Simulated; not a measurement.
According to the unnamed program at the PBEsol level (PAW), CdTe in the zinc blende structure (F-43m) relaxes to a = 6.490 Å. Cd has 4 nearest neighbours from 2.81 Å (tetrahedral); Te has 4 nearest neighbours from 2.81 Å (tetrahedral). Against the elements it lies at -0.38 eV/atom, with no fitted shifts.

The Kohn–Sham gap is 0.65 eV (direct). The valence maximum lies at Γ and the conduction minimum at Γ. The screened hybrid HSE06 puts the gap at 1.62 eV. Gap from PBEsol with spin–orbit coupling: 0.37 eV. The electron mass is 0.054 mₑ (isotropic).

The bulk modulus is 413 kbar. The relaxed-ion elastic constants in GPa are C11 = 52.8, C12 = 35.7, C44 = 19.8. The elastic constants imply a Debye temperature near 161 K. Perturbation theory gives ε∞ = 9.06. Born charges are Cd +2.19, Te -2.19 e.

Measured, for comparison: gap (eV) 1.63 [direct; static lattice; as given in Anna Miglio, Véronique Brousseau-Couture, Emile Godbout et al., npj Computational Materials (2020), arXiv:2011.12765] against 0.65 (0.37 with spin–orbit coupling); HSE06 1.62; a (Å) 6.480 [room temperature; as given in M J Lucero, T M Henderson, G E Scuseria, Journal of Physics Condensed Matter (2012), arXiv:1111.4515] against 6.490; B₀ (GPa) 43.7 [room temperature; as given in arXiv:2303.01780] against 41.3. The calculation is for a static lattice.

Symmetry was held in the PBEsol relaxation. The references are the lowest solids computed at this level, not always the standard phases. Scalar-relativistic: spin–orbit coupling is off unless named, which matters more the heavier the elements.

Potentials: the earlier of the program's two PAW sets. The files were generated under PBE; for other functionals the program regenerates the frozen cores, and for LDA and PBEsol the local potential too.
